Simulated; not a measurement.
In r²SCAN+D4 (plane waves, PAW), SnSe in the orthorhombic phase (Pnma; Sn on 4c, Se on 4c) relaxes to a = 11.673 Å, b = 4.123 Å, c = 4.650 Å. Sn has 3 nearest neighbours from 2.75 Å (trigonal pyramidal); Se has 3 nearest neighbours from 2.75 Å (trigonal pyramidal). Against the elements it lies at -0.48 eV/atom, with no fitted shifts.

The Kohn–Sham gap is 0.98 eV (indirect). The screened hybrid HSE06 puts the gap at 1.13 eV. Electrons at the band edge weigh 0.19, 0.19, 0.73 mₑ (principal values). The hole mass is 0.18, 0.60, 0.72 mₑ (principal values).

Measured, for comparison: gap (eV) 0.91 [compiled measured gap; temperature not stated; as given in Manish Kothakonda, Aaron D. Kaplan, Eric B. Isaacs et al., ACS Materials Au (2022), arXiv:2208.02841] against 0.98 (no spin–orbit coupling); HSE06 1.13. The calculation is for a static lattice.

The cell was relaxed with r²SCAN+D4 under the symmetry of its start. The references are the lowest solids computed at this level, not always the standard phases. Scalar-relativistic: spin–orbit coupling is off unless named, which matters more the heavier the elements.

Potentials: the later of the program's two PAW sets.
